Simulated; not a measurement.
# C₂H₆O₃: a spread of methods and bases

How do the results and run time of C₂H₆O₃ respond when the settings are drawn wide?

Method: the settings change from run to run; program: unnamed code, Gaussian basis.

### 1 The molecule

The structure was relaxed beforehand with PBE0-D4 in a triple-zeta def2 set.

SMILES `COC(O)O`, 11 atoms, charge 0, spin multiplicity 1.

Atoms are counted from 1 here; the program's logs count them from 0.

Bond lengths: C1–O2 1.410 Å, C1–H6 1.094 Å, C1–H7 1.097 Å, C1–H8 1.089 Å, O2–C3 1.397 Å, C3–O4 1.376 Å, C3–O5 1.384 Å, C3–H9 1.101 Å, O4–H10 0.965 Å, O5–H11 0.962 Å. Angles: O2–C1–H6 111.3°, O2–C1–H7 111.2°, O2–C1–H8 107.0°, H6–C1–H7 108.9°, H6–C1–H8 109.5°, H7–C1–H8 109.0°, C1–O2–C3 113.4°, O2–C3–O4 113.5°, O2–C3–O5 106.4°, O2–C3–H9 109.7°, O4–C3–O5 109.1°, O4–C3–H9 105.7°, O5–C3–H9 112.5°, C3–O4–H10 106.8°, C3–O5–H11 107.1°.

### 2 B2PLYP/cc-pVTZ-DK

This run has the search for lower states set to full.

Input file in.yaml:

```yaml
crystal:
  periodic: [false, false, false]
  atoms:
    - {symbol: C, position_ang: [-1.291373, 0.246739, 0.758354]}
    - {symbol: O, position_ang: [-0.544480, 0.254712, -0.437528]}
    - {symbol: C, position_ang: [0.696915, -0.374977, -0.320870]}
    - {symbol: O, position_ang: [1.580253, 0.299218, 0.489934]}
    - {symbol: O, position_ang: [1.220070, -0.447652, -1.599836]}
    - {symbol: H, position_ang: [-0.771034, 0.786313, 1.554862]}
    - {symbol: H, position_ang: [-1.489746, -0.778572, 1.095481]}
    - {symbol: H, position_ang: [-2.238661, 0.739774, 0.544969]}
    - {symbol: H, position_ang: [0.567299, -1.367001, 0.138730]}
    - {symbol: H, position_ang: [1.859910, 1.085101, 0.004610]}
    - {symbol: H, position_ang: [0.476148, -0.500654, -2.208106]}
basis:
  gaussian: {orbitals: cc-pVTZ-DK}
hamiltonian: {xc: {name: B2PLYP}}
scf: {lower_state_search: full}
```

Run with:

```
> dft run in.yaml --threads 4 --pin off --events-out ev --progress --plain --max-ram 10444MiB
```

The log of the run:

```text
Functional definition: B2PLYP
  name "B2PLYP"
  cite "Grimme, J. Chem. Phys. 124, 034108 (2006) doi:10.1063/1.2148954"
  cite "Becke, Phys. Rev. A 38, 3098 (1988) doi:10.1103/PhysRevA.38.3098"
  cite "Lee, Yang & Parr, Phys. Rev. B 37, 785 (1988) doi:10.1103/PhysRevB.37.785"
  parameter a = 0.53
  parameter c = 0.27
  exchange = (1 - a)*b88_x + a*exact_x
  correlation = (1 - c)*lyp_c + c*(mp2_os + mp2_ss)
1379 factors; integrals over basis functions are off by at most 1.1e-3 eV
mean field evaluation 1: about -8300.3178 eV, gradient 5.7e1 eV
mean field evaluation 2: about -8300.4732 eV, gradient 5.7e1 eV
mean field evaluation 4: about -8305.7210 eV, gradient 3.7e0 eV
mean field evaluation 8: about -8305.7517 eV, gradient 2.7e-1 eV
mean field evaluation 16: about -8305.7518 eV, gradient 1.4e-4 eV
mean field -8305.75180696 eV, -305.2307490650 hartree, gradient 1.7e-6 eV, S^2 0.000000; 0 other end points of the search recorded, 0 dependent functions left out
5 core orbitals not correlated: weight in the atoms' cores, before any rotation towards them, 1.000 or more for the frozen orbitals, at most 0.000 for the correlated occupied ones
reference -8305.75195636 eV, -305.2307545554 hartree; 16, 16 occupied and 213, 213 virtual orbitals, 1379 factors
second order -34.68488427 eV of doubles, -0.00000000 eV of singles
Total energy: -8315.11687511 eV, -305.5749089718 hartree
Relativity: scalar
```

Wall time 4.4 s (4 threads of Arm Neoverse V1, shared host); peak memory 0.57 GiB.

### 3 B2GP-PLYP/pcseg-2

This run has charge -1, multiplicity 2.

in.yaml: that of step 2 with these lines changed.

```diff
@@ -15,4 +15,6 @@
 basis:
-  gaussian: {orbitals: cc-pVTZ-DK}
-hamiltonian: {xc: {name: B2PLYP}}
-scf: {lower_state_search: full}
+  gaussian: {orbitals: pcseg-2}
+total_charge: -1
+magnetization: {spin_polarized: true, initial_magnetization: 1}
+hamiltonian: {xc: {name: B2GP-PLYP}}
+output: {forces: true}
```

Launched as before.

The log of the run:

```text
Functional definition: B2GP-PLYP
  name "B2GP-PLYP"
  cite "Karton, Tarnopolsky, Lamère, Schatz & Martin, J. Phys. Chem. A 112, 12868 (2008) doi:10.1021/jp801805p"
  cite "Becke, Phys. Rev. A 38, 3098 (1988) doi:10.1103/PhysRevA.38.3098"
  cite "Lee, Yang & Parr, Phys. Rev. B 37, 785 (1988) doi:10.1103/PhysRevB.37.785"
  parameter a = 0.65
  parameter c = 0.36
  exchange = (1 - a)*b88_x + a*exact_x
  correlation = (1 - c)*lyp_c + c*(mp2_os + mp2_ss)
1388 factors; integrals over basis functions are off by at most 9.1e-4 eV
mean field evaluation 1: about -8290.8360 eV, gradient 2.8e1 eV
mean field evaluation 2: about -8291.1033 eV, gradient 2.8e1 eV
mean field evaluation 4: about -8294.4909 eV, gradient 2.7e0 eV
mean field evaluation 8: about -8294.5584 eV, gradient 4.9e-1 eV
mean field evaluation 16: about -8294.5824 eV, gradient 4.4e-2 eV
mean field evaluation 32: about -8294.5831 eV, gradient 9.7e-4 eV
mean field evaluation 64: about -8294.4743 eV, gradient 1.2e0 eV
a density is far from that of the atoms, so the factors are made again for it
1443 factors; integrals over basis functions are off by at most 9.0e-4 eV
mean field evaluation 96: about -8294.5583 eV, gradient 4.9e-1 eV
mean field evaluation 128: about -8294.5830 eV, gradient 5.6e-5 eV
mean field evaluation 160: about -8291.1695 eV, gradient 2.7e1 eV
mean field -8294.58296325 eV, -304.8203016292 hartree, gradient 5.2e-6 eV, S^2 0.750622; 8 other end points of the search recorded, 0 dependent functions left out
5 core orbitals not correlated: weight in the atoms' cores, before any rotation towards them, 1.000 or more for the frozen orbitals, at most 0.000 for the correlated occupied ones
reference -8294.58308474 eV, -304.8203060937 hartree; 17, 16 occupied and 212, 213 virtual orbitals, 1443 factors
second order -33.13875586 eV of doubles, -0.00000000 eV of singles
the calculation of the forces begins
Total energy: -8306.51303684 eV, -305.2587237473 hartree
Atom 0 at    -1.291373     0.246739     0.758354 Å, force    -0.010186    -0.042115     0.105746 eV/Å
Atom 1 at    -0.544480     0.254712    -0.437528 Å, force     0.046346    -0.023367     0.051830 eV/Å
Atom 2 at     0.696915    -0.374977    -0.320870 Å, force    -0.238761    -0.402643    -0.032709 eV/Å
Atom 3 at     1.580253     0.299218     0.489934 Å, force     0.425790     0.079580     0.343058 eV/Å
Atom 4 at     1.220070    -0.447652    -1.599836 Å, force     0.440978     0.030545     0.125759 eV/Å
Atom 5 at    -0.771034     0.786313     1.554862 Å, force    -0.061245     0.037842     0.008776 eV/Å
Atom 6 at    -1.489746    -0.778572     1.095481 Å, force    -0.065331     0.052489    -0.030033 eV/Å
Atom 7 at    -2.238661     0.739774     0.544969 Å, force    -0.038977    -0.000819    -0.017032 eV/Å
Atom 8 at     0.567299    -1.367001     0.138730 Å, force     0.035273     0.382775    -0.214354 eV/Å
Atom 9 at     1.859910     1.085101     0.004610 Å, force    -0.094237     0.047416     0.028070 eV/Å
Atom 10 at     0.476148    -0.500654    -2.208106 Å, force    -0.439649    -0.161702    -0.369111 eV/Å
Dipole moment:     0.260685     0.014156     0.072697 e Å
```

Wall time 64 s (4 threads of Arm Neoverse V1, shared host); peak memory 1.2 GiB.

Largest force 0.596 eV/Å, ⟨S²⟩ 0.751.

### 4 RPBE/pcseg-2

This run has charge +1, multiplicity 2, a point charge of 2.00 e beside it, D4 dispersion.

in.yaml: that of step 3 with these lines changed.

```diff
@@ -15,6 +15,6 @@
 basis:
-  gaussian: {orbitals: pcseg-2}
-total_charge: -1
+  gaussian: {orbitals: pcseg-2, point_charges: [{charge: 2.00, position_ang: [5.644, -0.714, 0.263]}]}
+total_charge: 1
 magnetization: {spin_polarized: true, initial_magnetization: 1}
-hamiltonian: {xc: {name: B2GP-PLYP}}
+hamiltonian: {xc: {name: RPBE}, dispersion: d4}
 output: {forces: true}
```

Launched as before.

The log of the run:

```text
Functional definition: RPBE
  name "RPBE"
  cite "Hammer, Hansen & Nørskov, Phys. Rev. B 59, 7413 (1999) doi:10.1103/PhysRevB.59.7413"
  cite "Perdew, Burke & Ernzerhof, Phys. Rev. Lett. 77, 3865 (1996) doi:10.1103/PhysRevLett.77.3865"
  parameter kappa = 0.804
  parameter beta = 0.06672455060314922
  exchange = rpbe_x(kappa = kappa, mu = beta*pi^2/3)
  correlation = pbe_c(beta = beta)
1094 factors; their error is unknown
mean field evaluation 1: about -8283.5021 eV, gradient 7.1e1 eV
mean field evaluation 2: about -8227.8312 eV, gradient 1.3e2 eV
mean field evaluation 4: about -8294.8150 eV, gradient 3.7e1 eV
mean field evaluation 8: about -8299.5312 eV, gradient 1.9e1 eV
mean field evaluation 16: about -8301.4625 eV, gradient 1.3e-2 eV
mean field evaluation 32: about -8300.6243 eV, gradient 1.1e1 eV
mean field -8301.46245762 eV, -305.0731183841 hartree, gradient 3.6e-5 eV, S^2 0.752048; 5 other end points of the search recorded, 0 dependent functions left out
the calculation of the forces begins
reference -8301.46249745 eV, -305.0731198479 hartree; 21, 20 occupied and 213, 214 virtual orbitals, 1094 factors
Total energy: -8302.05977960 eV, -305.0950695622 hartree
Atom 0 at    -1.291373     0.246739     0.758354 Å, force    -1.555414     0.680661    -0.822154 eV/Å
Atom 1 at    -0.544480     0.254712    -0.437528 Å, force    -1.174323     0.500365     1.015655 eV/Å
Atom 2 at     0.696915    -0.374977    -0.320870 Å, force     1.512137    -0.596151    -0.952121 eV/Å
Atom 3 at     1.580253     0.299218     0.489934 Å, force     0.491741    -0.046104     0.746852 eV/Å
Atom 4 at     1.220070    -0.447652    -1.599836 Å, force     0.602363    -0.142463     0.449094 eV/Å
Atom 5 at    -0.771034     0.786313     1.554862 Å, force     0.638778     0.055891     0.600397 eV/Å
Atom 6 at    -1.489746    -0.778572     1.095481 Å, force     0.092559    -0.525094     0.361334 eV/Å
Atom 7 at    -2.238661     0.739774     0.544969 Å, force    -0.210011     0.085560    -0.116147 eV/Å
Atom 8 at     0.567299    -1.367001     0.138730 Å, force    -0.377646    -0.397486    -0.043644 eV/Å
Atom 9 at     1.859910     1.085101     0.004610 Å, force    -0.069364     0.807570    -0.227089 eV/Å
Atom 10 at     0.476148    -0.500654    -2.208106 Å, force    -0.449090    -0.307267    -1.065081 eV/Å
Dipole moment:    -1.160799     0.063126     0.178450 e Å
```

It took 10 s on 4 threads of Arm Neoverse V1, shared host; peak memory 0.62 GiB.

Largest force 1.886 eV/Å, ⟨S²⟩ 0.752.

### 5 B3LYP5/aug-cc-pVTZ

This run has charge -1, multiplicity 2, relativity set to none.

in.yaml: that of step 4 with these lines changed.

```diff
@@ -15,6 +15,6 @@
 basis:
-  gaussian: {orbitals: pcseg-2, point_charges: [{charge: 2.00, position_ang: [5.644, -0.714, 0.263]}]}
-total_charge: 1
+  gaussian: {orbitals: aug-cc-pVTZ}
+total_charge: -1
 magnetization: {spin_polarized: true, initial_magnetization: 1}
-hamiltonian: {xc: {name: RPBE}, dispersion: d4}
+hamiltonian: {xc: {name: B3LYP5}, pseudopotentials: {relativity: none}}
 output: {forces: true}
```

Same command.

The log of the run:

```text
Functional definition: B3LYP5
  name "B3LYP5"
  cite "Stephens, Devlin, Chabalowski & Frisch, J. Phys. Chem. 98, 11623 (1994) doi:10.1021/j100096a001"
  cite "Becke, Phys. Rev. A 38, 3098 (1988) doi:10.1103/PhysRevA.38.3098"
  cite "Lee, Yang & Parr, Phys. Rev. B 37, 785 (1988) doi:10.1103/PhysRevB.37.785"
  cite "Vosko, Wilk & Nusair, Can. J. Phys. 58, 1200 (1980) doi:10.1139/p80-159"
  parameter a0 = 0.2
  parameter ax = 0.72
  parameter ac = 0.81
  exchange = (1 - a0 - ax)*slater_x + ax*b88_x + a0*exact_x
  correlation = (1 - ac)*vwn5_c + ac*lyp_c
1435 factors; their error is unknown
mean field evaluation 1: about -8306.9682 eV, gradient 3.5e1 eV
mean field evaluation 2: about -8304.1646 eV, gradient 4.6e1 eV
mean field evaluation 4: about -8311.5445 eV, gradient 2.5e0 eV
mean field evaluation 8: about -8311.5719 eV, gradient 8.1e-2 eV
mean field evaluation 16: about -8311.5441 eV, gradient 1.8e-3 eV
mean field evaluation 32: about -8311.5441 eV, gradient 1.4e-5 eV
mean field evaluation 64: about -8311.3604 eV, gradient 5.4e-4 eV
mean field -8311.54406815 eV, -305.4436107375 hartree, gradient 1.4e-5 eV, S^2 0.750031; 10 other end points of the search recorded, 0 dependent functions left out
the calculation of the forces begins
reference -8311.54425437 eV, -305.4436175810 hartree; 22, 21 occupied and 346, 347 virtual orbitals, 1435 factors
Total energy: -8311.54425437 eV, -305.4436175810 hartree
Atom 0 at    -1.291373     0.246739     0.758354 Å, force    -0.280649     0.034838     0.298684 eV/Å
Atom 1 at    -0.544480     0.254712    -0.437528 Å, force    -0.019968     0.070611    -0.202523 eV/Å
Atom 2 at     0.696915    -0.374977    -0.320870 Å, force    -0.249833    -0.408400     0.059616 eV/Å
Atom 3 at     1.580253     0.299218     0.489934 Å, force     0.419469     0.143102     0.377534 eV/Å
Atom 4 at     1.220070    -0.447652    -1.599836 Å, force     0.353729    -0.074881    -0.252567 eV/Å
Atom 5 at    -0.771034     0.786313     1.554862 Å, force    -0.033361     0.016910     0.008790 eV/Å
Atom 6 at    -1.489746    -0.778572     1.095481 Å, force    -0.042918     0.014677     0.001275 eV/Å
Atom 7 at    -2.238661     0.739774     0.544969 Å, force    -0.023724    -0.015171     0.034306 eV/Å
Atom 8 at     0.567299    -1.367001     0.138730 Å, force     0.007898     0.096009    -0.057647 eV/Å
Atom 9 at     1.859910     1.085101     0.004610 Å, force     0.046798     0.163673    -0.008701 eV/Å
Atom 10 at     0.476148    -0.500654    -2.208106 Å, force    -0.177442    -0.041367    -0.258766 eV/Å
Dipole moment:     0.966889    -0.139898     0.153526 e Å
```

It took 79 s on 4 threads of Arm Neoverse V1, shared host; peak memory 2.6 GiB.

Largest force 0.582 eV/Å, ⟨S²⟩ 0.750.

### 6 B3LYP/cc-pVDZ

Options: charge +1, multiplicity 2, D4 dispersion.

in.yaml: that of step 5 with these lines changed.

```diff
@@ -15,6 +15,6 @@
 basis:
-  gaussian: {orbitals: aug-cc-pVTZ}
-total_charge: -1
+  gaussian: {orbitals: cc-pVDZ}
+total_charge: 1
 magnetization: {spin_polarized: true, initial_magnetization: 1}
-hamiltonian: {xc: {name: B3LYP5}, pseudopotentials: {relativity: none}}
+hamiltonian: {xc: {name: B3LYP}, dispersion: d4}
 output: {forces: true}
```

Same command.

The log of the run:

```text
Functional definition: B3LYP
  name "B3LYP"
  cite "Stephens, Devlin, Chabalowski & Frisch, J. Phys. Chem. 98, 11623 (1994) doi:10.1021/j100096a001"
  cite "Becke, Phys. Rev. A 38, 3098 (1988) doi:10.1103/PhysRevA.38.3098"
  cite "Lee, Yang & Parr, Phys. Rev. B 37, 785 (1988) doi:10.1103/PhysRevB.37.785"
  cite "Vosko, Wilk & Nusair, Can. J. Phys. 58, 1200 (1980) doi:10.1139/p80-159"
  parameter a0 = 0.2
  parameter ax = 0.72
  parameter ac = 0.81
  exchange = (1 - a0 - ax)*slater_x + ax*b88_x + a0*exact_x
  correlation = (1 - ac)*vwn_rpa_c + ac*lyp_c
904 factors; integrals over basis functions are off by at most 1.2e-3 eV
mean field evaluation 1: about -8291.0685 eV, gradient 5.6e1 eV
mean field evaluation 2: about -8274.4622 eV, gradient 8.5e1 eV
mean field evaluation 4: about -8302.3803 eV, gradient 4.9e0 eV
mean field evaluation 8: about -8302.7606 eV, gradient 8.9e-1 eV
mean field evaluation 16: about -8302.7693 eV, gradient 7.4e-2 eV
mean field evaluation 32: about -8302.7694 eV, gradient 1.4e-4 eV
mean field -8302.76942194 eV, -305.1211484369 hartree, gradient 9.5e-6 eV, S^2 0.753746; 3 other end points of the search recorded, 0 dependent functions left out
the calculation of the forces begins
reference -8302.76963065 eV, -305.1211561071 hartree; 21, 20 occupied and 79, 80 virtual orbitals, 904 factors
Total energy: -8302.99303528 eV, -305.1293660756 hartree
Atom 0 at    -1.291373     0.246739     0.758354 Å, force    -1.413689     0.313221    -0.367565 eV/Å
Atom 1 at    -0.544480     0.254712    -0.437528 Å, force    -0.547858     0.551543     1.119565 eV/Å
Atom 2 at     0.696915    -0.374977    -0.320870 Å, force     2.361308    -0.378907    -1.355164 eV/Å
Atom 3 at     1.580253     0.299218     0.489934 Å, force    -0.744090    -0.182365     0.379484 eV/Å
Atom 4 at     1.220070    -0.447652    -1.599836 Å, force     0.103898    -0.004910     0.945447 eV/Å
Atom 5 at    -0.771034     0.786313     1.554862 Å, force     0.605364     0.117108     0.337402 eV/Å
Atom 6 at    -1.489746    -0.778572     1.095481 Å, force     0.143842    -0.395502     0.154313 eV/Å
Atom 7 at    -2.238661     0.739774     0.544969 Å, force    -0.196868     0.139572    -0.126430 eV/Å
Atom 8 at     0.567299    -1.367001     0.138730 Å, force    -0.363918    -0.449268     0.019860 eV/Å
Atom 9 at     1.859910     1.085101     0.004610 Å, force     0.405591     0.638572    -0.251636 eV/Å
Atom 10 at     0.476148    -0.500654    -2.208106 Å, force    -0.353579    -0.349063    -0.855275 eV/Å
Dipole moment:    -0.638917     0.028949     0.123276 e Å
```

Run time: 4.7 s. Hardware: 4 threads of Arm Neoverse V1, shared host; peak memory 0.25 GiB.

Largest force 2.749 eV/Å, ⟨S²⟩ 0.754.

### 7 r2SCAN50/6-31++G**

Set apart from the defaults: the search for lower states set to light.

in.yaml: that of step 6 with these lines changed.

```diff
@@ -15,6 +15,5 @@
 basis:
-  gaussian: {orbitals: cc-pVDZ}
-total_charge: 1
-magnetization: {spin_polarized: true, initial_magnetization: 1}
-hamiltonian: {xc: {name: B3LYP}, dispersion: d4}
+  gaussian: {orbitals: "6-31++G**"}
+hamiltonian: {xc: {name: r2SCAN50}}
+scf: {lower_state_search: light}
 output: {forces: true}
```

Launched as before.

The log of the run:

```text
Functional definition: r2SCAN50
  name "r2SCAN50"
  cite "Bursch, Neugebauer, Ehlert & Grimme, J. Chem. Phys. 156, 134105 (2022) doi:10.1063/5.0086040"
  cite "Furness, Kaplan, Ning, Perdew & Sun, J. Phys. Chem. Lett. 11, 8208 (2020) doi:10.1021/acs.jpclett.0c02405"
  cite "Furness, Kaplan, Ning, Perdew & Sun, J. Phys. Chem. Lett. 11, 9248 (2020) doi:10.1021/acs.jpclett.0c03077"
  parent r2scan
  parameter a = 0.5
  parameter k0 = 0.174
  parameter k1 = 0.065
  parameter a1 = 4.9479
  exchange = (1 - a)*r2scan_x(k0 = k0, k1 = k1, a1 = a1) + a*exact_x
  correlation = r2scan_c
1175 factors; integrals over basis functions are off by at most 1.2e-3 eV
mean field evaluation 1: about -8300.5804 eV, gradient 5.6e1 eV
mean field evaluation 2: about -8301.8263 eV, gradient 5.1e1 eV
mean field evaluation 4: about -8306.1868 eV, gradient 1.4e0 eV
mean field evaluation 8: about -8306.7396 eV, gradient 2.2e-1 eV
mean field evaluation 16: about -8306.7397 eV, gradient 8.8e-5 eV
mean field -8306.73973695 eV, -305.2670548225 hartree, gradient 1.0e-5 eV, S^2 0.000000; 0 other end points of the search recorded, 0 dependent functions left out
the calculation of the forces begins
reference -8306.73975702 eV, -305.2670555599 hartree; 21, 21 occupied and 110, 110 virtual orbitals, 1175 factors
Total energy: -8306.73975702 eV, -305.2670555599 hartree
Atom 0 at    -1.291373     0.246739     0.758354 Å, force     0.009238     0.018323     0.007805 eV/Å
Atom 1 at    -0.544480     0.254712    -0.437528 Å, force     0.347857    -0.233929     0.380836 eV/Å
Atom 2 at     0.696915    -0.374977    -0.320870 Å, force     0.044758     0.013574    -0.007026 eV/Å
Atom 3 at     1.580253     0.299218     0.489934 Å, force    -0.285168     0.257421    -0.679932 eV/Å
Atom 4 at     1.220070    -0.447652    -1.599836 Å, force    -0.673990     0.035038     0.209815 eV/Å
Atom 5 at    -0.771034     0.786313     1.554862 Å, force    -0.095981    -0.127771    -0.237284 eV/Å
Atom 6 at    -1.489746    -0.778572     1.095481 Å, force     0.067507     0.249854    -0.128652 eV/Å
Atom 7 at    -2.238661     0.739774     0.544969 Å, force     0.248885    -0.122175     0.020537 eV/Å
Atom 8 at     0.567299    -1.367001     0.138730 Å, force     0.037906     0.313886    -0.180865 eV/Å
Atom 9 at     1.859910     1.085101     0.004610 Å, force    -0.132521    -0.443132     0.298640 eV/Å
Atom 10 at     0.476148    -0.500654    -2.208106 Å, force     0.431507     0.038912     0.316125 eV/Å
Dipole moment:    -0.406282     0.033376     0.022984 e Å
```

It took 3.4 s on 4 threads of Arm Neoverse V1, shared host; peak memory 0.31 GiB.

Largest force 0.781 eV/Å, dipole 1.96 D.

### 8 r2SCAN0/x2c-TZVPPall

Set apart from the defaults: atoms shaken by 0.03 Å, D4 dispersion.

Input file in.yaml:

```yaml
crystal:
  periodic: [false, false, false]
  atoms:
    - {symbol: C, position_ang: [-1.285540, 0.254290, 0.744421]}
    - {symbol: O, position_ang: [-0.572814, 0.253857, -0.459512]}
    - {symbol: C, position_ang: [0.743076, -0.383603, -0.321304]}
    - {symbol: O, position_ang: [1.582788, 0.298293, 0.528374]}
    - {symbol: O, position_ang: [1.194497, -0.455674, -1.555455]}
    - {symbol: H, position_ang: [-0.815040, 0.785034, 1.537274]}
    - {symbol: H, position_ang: [-1.510156, -0.773106, 1.073829]}
    - {symbol: H, position_ang: [-2.177162, 0.651298, 0.532279]}
    - {symbol: H, position_ang: [0.620200, -1.374558, 0.107561]}
    - {symbol: H, position_ang: [1.857285, 1.111613, -0.044906]}
    - {symbol: H, position_ang: [0.494574, -0.572727, -2.174498]}
basis:
  gaussian: {orbitals: x2c-TZVPPall}
hamiltonian: {xc: {name: r2SCAN0}, dispersion: d4}
```

Same command.

The log of the run:

```text
Functional definition: r2SCAN0
  name "r2SCAN0"
  cite "Bursch, Neugebauer, Ehlert & Grimme, J. Chem. Phys. 156, 134105 (2022) doi:10.1063/5.0086040"
  cite "Furness, Kaplan, Ning, Perdew & Sun, J. Phys. Chem. Lett. 11, 8208 (2020) doi:10.1021/acs.jpclett.0c02405"
  cite "Furness, Kaplan, Ning, Perdew & Sun, J. Phys. Chem. Lett. 11, 9248 (2020) doi:10.1021/acs.jpclett.0c03077"
  parent r2scan
  parameter a = 0.25
  parameter k0 = 0.174
  parameter k1 = 0.065
  parameter a1 = 4.9479
  exchange = (1 - a)*r2scan_x(k0 = k0, k1 = k1, a1 = a1) + a*exact_x
  correlation = r2scan_c
1167 factors; their error is unknown
mean field evaluation 1: about -8308.5292 eV, gradient 6.4e1 eV
mean field evaluation 2: about -8306.7951 eV, gradient 7.2e1 eV
mean field evaluation 4: about -8315.4806 eV, gradient 2.4e0 eV
mean field evaluation 8: about -8315.4906 eV, gradient 4.2e-2 eV
mean field evaluation 16: about -8315.4969 eV, gradient 9.9e-5 eV
mean field -8315.49685464 eV, -305.5888729618 hartree, gradient 1.8e-5 eV, S^2 0.000000; 0 other end points of the search recorded, 0 dependent functions left out
reference -8315.49686302 eV, -305.5888732696 hartree; 21, 21 occupied and 218, 218 virtual orbitals, 1167 factors
Total energy: -8315.54451338 eV, -305.5906243881 hartree
Relativity: scalar
```

Wall time 3.7 s (4 threads of Arm Neoverse V1, shared host); peak memory 0.43 GiB.

[end of part 1 of 2]
